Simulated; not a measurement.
# NH (triplet): from Hartree-Fock to the top rungs, 6-31G*

How much of the correlation energy of NH (triplet) does each wave-function method recover here?

Computed with an electronic-structure code, Gaussian basis. Level: 6-31G*, core rule «outside noble gas», up to 1 orbitals frozen.

Plan: UHF; CCSD(T) on ROHF; CCSD(T) on UHF; BCCD(T) on ROHF; CISD; CCSDT(Q) on ROHF; CCSDT(Q) on UHF; CISDTQ; CCSDTQ on ROHF; CCSDTQ on UHF; CASSCF and MRCISD+Q, 6 electrons in 5 orbitals; CASSCF and NEVPT4(SD), 6 electrons in 5 orbitals; CASSCF and NEVPT2, 6 electrons in 5 orbitals; Full CI.

12 further runs of the same task are left out: 3 that didn't finish, 9 set aside as unsound or not needed.

### 1 What is computed

The geometry is an MP2(full)/6-31G* stationary point (not a proven minimum).

2 atoms, charge 0, spin multiplicity 3.

Atoms are counted from 1 here; the program's logs count them from 0.

Bond lengths: N1–H2 1.039 Å.

Geometry (Å):

```xyz
2

N     0.00000    0.00000    0.00000
H     0.00000    0.00000    1.03943
```

In the tables R marks a restricted open-shell determinant and U an unrestricted one; 'valence' is the active space of 6 electrons in 5 orbitals; energies count from the table's Hartree-Fock row.

### 2 UHF

Contents of in.yaml:

```yaml
crystal:
  periodic: [false, false, false]
  atoms:
    - {symbol: N, position_ang: [0.000000, 0.000000, 0.000000]}
    - {symbol: H, position_ang: [0.000000, 0.000000, 1.039430]}
basis:
  gaussian: {orbitals: "6-31G*"}
magnetization: {spin_polarized: true, initial_magnetization: 2}
hamiltonian: {xc: hf}
output: {orbitals: {seedname: orbitals}}
```

Run with:

```sh
$ dft run in.yaml --threads 1 --pin off --events-out ev --progress --plain --max-ram 2502MiB
```

The program printed:

```text
Functional definition: HF
  name "HF"
  cite "Fock, Z. Phys. 61, 126 (1930) doi:10.1007/BF01340294"
  parent pbe
  exchange = exact_x
  correlation = 0
168 factors; integrals over basis functions are off by at most 8.9e-4 eV
mean field evaluation 1: about -1495.1681 eV, gradient 8.1e0 eV
mean field evaluation 2: about -1495.1679 eV, gradient 8.1e0 eV
mean field evaluation 4: about -1495.5141 eV, gradient 5.7e-1 eV
mean field evaluation 8: about -1495.5170 eV, gradient 1.6e-5 eV
mean field -1495.51703750 eV, -54.9592374303 hartree, gradient 1.6e-5 eV, S^2 2.014359; 0 other end points of the search recorded, 0 dependent functions left out
reference -1495.51703750 eV, -54.9592374303 hartree; 5, 3 occupied and 12, 14 virtual orbitals, 168 factors
Total energy: -1495.51703750 eV, -54.9592374303 hartree
```

It took 0.12 s on 1 thread of Intel Xeon Platinum 8488C, shared host.

From the report: ⟨S²⟩ of the determinant 2.014 (pure triplet: 2.00).

### 3 CCSD(T) on ROHF

Contents of in.yaml:

```yaml
crystal:
  periodic: [false, false, false]
  atoms:
    - {symbol: N, position_ang: [0.000000, 0.000000, 0.000000]}
    - {symbol: H, position_ang: [0.000000, 0.000000, 1.039430]}
basis:
  gaussian: {orbitals: "6-31G*"}
magnetization: {spin_polarized: false, initial_magnetization: 2}
correlation: {method: ccsd_t, electrons: outside_noble_gas}
```

Same command.

The program printed (excerpt; [...] marks lines left out):

```text
Functional definition: HF
  name "HF"
  cite "Fock, Z. Phys. 61, 126 (1930) doi:10.1007/BF01340294"
  parent pbe
[...]
168 factors; integrals over basis functions are off by at most 8.9e-4 eV
[...]
mean field -1495.32298746 eV, -54.9521062228 hartree, gradient 3.9e-6 eV, S^2 2.000000; 0 other end points of the search recorded, 0 dependent functions left out
[...]
1 core orbitals not correlated: weight in the atoms' cores, before any rotation towards them, 1.000 or more for the frozen orbitals, at most 0.000 for the correlated occupied ones
reference -1495.32298746 eV, -54.9521062228 hartree; 4, 2 occupied and 12, 14 virtual orbitals, 168 factors
second order -2.77892422 eV of doubles, -0.11742291 eV of singles
cycle   1  -3.30008665 eV  change   -4.0e-1 eV  update   3.4e-2
[...]
cycle   9  -3.42378379 eV  change   -4.0e-6 eV  update   3.0e-6
perturbative correction -0.03560485 eV, -0.0013084542 hartree
Total energy: -1498.78237610 eV, -55.0792364106 hartree
```

Wall time 0.39 s (1 thread of Intel Xeon Platinum 8488C, shared host).

From the report: correlation -3.4594 eV; T1 0.018; largest double amplitude 0.05.

### 4 CCSD(T) on UHF

in.yaml: that of step 3 with these lines changed.

```diff
@@ -7,3 +7,3 @@
   gaussian: {orbitals: "6-31G*"}
-magnetization: {spin_polarized: false, initial_magnetization: 2}
+magnetization: {spin_polarized: true, initial_magnetization: 2}
 correlation: {method: ccsd_t, electrons: outside_noble_gas}
```

Same command.

The program printed (excerpt; [...] marks lines left out):

```text
Functional definition: HF
  name "HF"
  cite "Fock, Z. Phys. 61, 126 (1930) doi:10.1007/BF01340294"
  parent pbe
[...]
168 factors; integrals over basis functions are off by at most 8.9e-4 eV
[...]
mean field -1495.51703750 eV, -54.9592374303 hartree, gradient 4.8e-6 eV, S^2 2.014359; 1 other end points of the search recorded, 0 dependent functions left out
1 core orbitals not correlated: weight in the atoms' cores, before any rotation towards them, 1.000 or more for the frozen orbitals, at most 0.000 for the correlated occupied ones
reference -1495.51703750 eV, -54.9592374303 hartree; 4, 2 occupied and 12, 14 virtual orbitals, 168 factors
second order -2.70862900 eV of doubles, -0.00000000 eV of singles
cycle   1  -3.09711570 eV  change   -3.9e-1 eV  update   3.5e-2
[...]
cycle   9  -3.23311604 eV  change   -4.7e-6 eV  update   4.8e-6
perturbative correction -0.03433620 eV, -0.0012618320 hartree
Total energy: -1498.78448974 eV, -55.0793140853 hartree
```

Wall time 0.39 s (1 thread of Intel Xeon Platinum 8488C, shared host).

From the report: ⟨S²⟩ of the determinant 2.014 (pure triplet: 2.00); correlation -3.2675 eV; T1 0.008; largest double amplitude 0.04.

### 5 BCCD(T) on ROHF

Contents of in.yaml:

```yaml
crystal:
  periodic: [false, false, false]
  atoms:
    - {symbol: N, position_ang: [0.000000, 0.000000, 0.000000]}
    - {symbol: H, position_ang: [0.000000, 0.000000, 1.039430]}
basis:
  gaussian: {orbitals: "6-31G*"}
magnetization: {spin_polarized: false, initial_magnetization: 2}
correlation: {method: bccd_t, electrons: outside_noble_gas}
```

The command is unchanged.

The program printed (excerpt; [...] marks lines left out):

```text
Functional definition: HF
  name "HF"
  cite "Fock, Z. Phys. 61, 126 (1930) doi:10.1007/BF01340294"
  parent pbe
[...]
168 factors; integrals over basis functions are off by at most 8.9e-4 eV
[...]
mean field -1495.32298746 eV, -54.9521062228 hartree, gradient 3.9e-6 eV, S^2 2.000000; 0 other end points of the search recorded, 0 dependent functions left out
[...]
1 core orbitals not correlated: weight in the atoms' cores, before any rotation towards them, 1.000 or more for the frozen orbitals, at most 0.000 for the correlated occupied ones
reference -1495.32298746 eV, -54.9521062228 hartree; 4, 2 occupied and 12, 14 virtual orbitals, 168 factors
second order -2.77892422 eV of doubles, -0.11742291 eV of singles
cycle   1  -3.31027386 eV  change   -4.1e-1 eV  update   3.4e-2
[...]
cycle   9  -3.42416604 eV  change   -6.6e-6 eV  update   3.5e-6
perturbative correction -0.03536146 eV, -0.0012995095 hartree
Total energy: -1498.78251495 eV, -55.0792415132 hartree
```

Run time: 0.36 s. Hardware: 1 thread of Intel Xeon Platinum 8488C, shared host.

From the report: correlation -3.4595 eV; largest double amplitude 0.04.

### 6 CISD

in.yaml: that of step 5 with these lines changed.

```diff
@@ -8,2 +8,2 @@
 magnetization: {spin_polarized: false, initial_magnetization: 2}
-correlation: {method: bccd_t, electrons: outside_noble_gas}
+correlation: {active_space: {ras: {orbitals: [2, 2, 12], electrons: 6, max_holes: 2, max_particles: 2}, fixed_orbitals: true}}
```

Same command.

The program printed:

```text
Functional definition: HF
  name "HF"
  cite "Fock, Z. Phys. 61, 126 (1930) doi:10.1007/BF01340294"
  parent pbe
  exchange = exact_x
  correlation = 0
168 factors; integrals over basis functions are off by at most 8.9e-4 eV
mean field evaluation 1: about -1494.9980 eV, gradient 9.2e0 eV
mean field evaluation 2: about -1494.9980 eV, gradient 9.2e0 eV
mean field evaluation 4: about -1495.3216 eV, gradient 4.9e-1 eV
mean field evaluation 8: about -1495.3230 eV, gradient 1.3e-6 eV
mean field -1495.32298746 eV, -54.9521062228 hartree, gradient 3.9e-6 eV, S^2 2.000000; 0 other end points of the search recorded, 0 dependent functions left out
reference -1495.32298746 eV, -54.9521062228 hartree; 5, 3 occupied and 12, 14 virtual orbitals, 168 factors
state -1498.67813232 eV, -55.0754055222 hartree
Total energy: -1498.67813232 eV, -55.0754055222 hartree
```

Run time: 0.45 s. Hardware: 1 thread of Intel Xeon Platinum 8488C, shared host.

From the report: 1,624 determinants.

### 7 CCSDT(Q) on ROHF

in.yaml: that of step 6 with these lines changed.

```diff
@@ -8,2 +8,2 @@
 magnetization: {spin_polarized: false, initial_magnetization: 2}
-correlation: {active_space: {ras: {orbitals: [2, 2, 12], electrons: 6, max_holes: 2, max_particles: 2}, fixed_orbitals: true}}
+correlation: {method: ccsdt_q, electrons: outside_noble_gas}
```

The command is unchanged.

The program printed (excerpt; [...] marks lines left out):

```text
Functional definition: HF
  name "HF"
  cite "Fock, Z. Phys. 61, 126 (1930) doi:10.1007/BF01340294"
  parent pbe
[...]
265 factors; integrals over basis functions are off by at most 3.3e-8 eV
[...]
mean field -1495.32297951 eV, -54.9521059306 hartree, gradient 3.9e-6 eV, S^2 2.000000; 0 other end points of the search recorded, 0 dependent functions left out
[...]
1 core orbitals not correlated: weight in the atoms' cores, before any rotation towards them, 1.000 or more for the frozen orbitals, at most 0.000 for the correlated occupied ones
reference -1495.32297951 eV, -54.9521059306 hartree; 4, 2 occupied and 12, 14 virtual orbitals, 265 factors
second order -2.77894337 eV of doubles, -0.11742261 eV of singles
cycle   1  -3.30009433 eV  change   -4.0e-1 eV  update   3.6e-2
[...]
cycle  13  -3.46646069 eV  change    3.8e-7 eV  update   1.3e-7
perturbative correction -0.00316718 eV, -0.0001163917 hartree
Total energy: -1498.79260738 eV, -55.0796124031 hartree
```

Wall time 2.2 s (1 thread of Intel Xeon Platinum 8488C, shared host).

From the report: correlation -3.4696 eV; T1 0.018; largest double amplitude 0.05.

### 8 CCSDT(Q) on UHF

in.yaml: that of step 7 with these lines changed.

```diff
@@ -7,3 +7,3 @@
   gaussian: {orbitals: "6-31G*"}
-magnetization: {spin_polarized: false, initial_magnetization: 2}
+magnetization: {spin_polarized: true, initial_magnetization: 2}
 correlation: {method: ccsdt_q, electrons: outside_noble_gas}
```

Launched as before.

The program printed (excerpt; [...] marks lines left out):

```text
Functional definition: HF
  name "HF"
  cite "Fock, Z. Phys. 61, 126 (1930) doi:10.1007/BF01340294"
  parent pbe
[...]
265 factors; integrals over basis functions are off by at most 3.3e-8 eV
[...]
mean field -1495.51702888 eV, -54.9592371134 hartree, gradient 4.8e-6 eV, S^2 2.014359; 1 other end points of the search recorded, 0 dependent functions left out
1 core orbitals not correlated: weight in the atoms' cores, before any rotation towards them, 1.000 or more for the frozen orbitals, at most 0.000 for the correlated occupied ones
reference -1495.51702888 eV, -54.9592371134 hartree; 4, 2 occupied and 12, 14 virtual orbitals, 265 factors
second order -2.70864784 eV of doubles, -0.00000000 eV of singles
cycle   1  -3.09712402 eV  change   -3.9e-1 eV  update   3.7e-2
[...]
cycle  12  -3.27420609 eV  change    5.1e-7 eV  update   4.8e-7
perturbative correction -0.00308726 eV, -0.0001134548 hartree
Total energy: -1498.79432223 eV, -55.0796754226 hartree
```

Wall time 1.9 s (1 thread of Intel Xeon Platinum 8488C, shared host).

From the report: ⟨S²⟩ of the determinant 2.014 (pure triplet: 2.00); correlation -3.2773 eV; T1 0.008; largest double amplitude 0.05.

### 9 CISDTQ

Contents of in.yaml:

```yaml
crystal:
  periodic: [false, false, false]
  atoms:
    - {symbol: N, position_ang: [0.000000, 0.000000, 0.000000]}
    - {symbol: H, position_ang: [0.000000, 0.000000, 1.039430]}
basis:
  gaussian: {orbitals: "6-31G*"}
magnetization: {spin_polarized: false, initial_magnetization: 2}
correlation: {active_space: {ras: {orbitals: [2, 2, 12], electrons: 6, max_holes: 4, max_particles: 4}, fixed_orbitals: true}}
```

Same command.

The program printed:

```text
Functional definition: HF
  name "HF"
  cite "Fock, Z. Phys. 61, 126 (1930) doi:10.1007/BF01340294"
  parent pbe
  exchange = exact_x
  correlation = 0
168 factors; integrals over basis functions are off by at most 8.9e-4 eV
mean field evaluation 1: about -1494.9980 eV, gradient 9.2e0 eV
mean field evaluation 2: about -1494.9980 eV, gradient 9.2e0 eV
mean field evaluation 4: about -1495.3216 eV, gradient 4.9e-1 eV
mean field evaluation 8: about -1495.3230 eV, gradient 1.3e-6 eV
mean field -1495.32298746 eV, -54.9521062228 hartree, gradient 3.9e-6 eV, S^2 2.000000; 0 other end points of the search recorded, 0 dependent functions left out
reference -1495.32298746 eV, -54.9521062228 hartree; 5, 3 occupied and 12, 14 virtual orbitals, 168 factors
state -1498.79170693 eV, -55.0795793120 hartree
Total energy: -1498.79170693 eV, -55.0795793120 hartree
```

Wall time 0.76 s (1 thread of Intel Xeon Platinum 8488C, shared host).

From the report: 37,086 determinants.

### 10 CCSDTQ on ROHF

in.yaml: that of step 9 with these lines changed.

```diff
@@ -8,2 +8,2 @@
 magnetization: {spin_polarized: false, initial_magnetization: 2}
-correlation: {active_space: {ras: {orbitals: [2, 2, 12], electrons: 6, max_holes: 4, max_particles: 4}, fixed_orbitals: true}}
+correlation: {method: ccsdtq, electrons: outside_noble_gas}
```

The command is unchanged.

The program printed (excerpt; [...] marks lines left out):

```text
Functional definition: HF
  name "HF"
  cite "Fock, Z. Phys. 61, 126 (1930) doi:10.1007/BF01340294"
  parent pbe
[...]
265 factors; integrals over basis functions are off by at most 3.3e-8 eV
[...]
mean field -1495.32297951 eV, -54.9521059306 hartree, gradient 3.9e-6 eV, S^2 2.000000; 0 other end points of the search recorded, 0 dependent functions left out
[...]
1 core orbitals not correlated: weight in the atoms' cores, before any rotation towards them, 1.000 or more for the frozen orbitals, at most 0.000 for the correlated occupied ones
reference -1495.32297951 eV, -54.9521059306 hartree; 4, 2 occupied and 12, 14 virtual orbitals, 265 factors
second order -2.77894337 eV of doubles, -0.11742261 eV of singles
cycle   1  -3.30009433 eV  change   -4.0e-1 eV  update   3.6e-2
[...]
cycle  14  -3.47009297 eV  change    6.9e-8 eV  update   5.7e-8
Total energy: -1498.79307248 eV, -55.0796294952 hartree
```

It took 7 s on 1 thread of Intel Xeon Platinum 8488C, shared host.

From the report: correlation -3.4701 eV; T1 0.018; largest double amplitude 0.05.

[end of part 1 of 2]
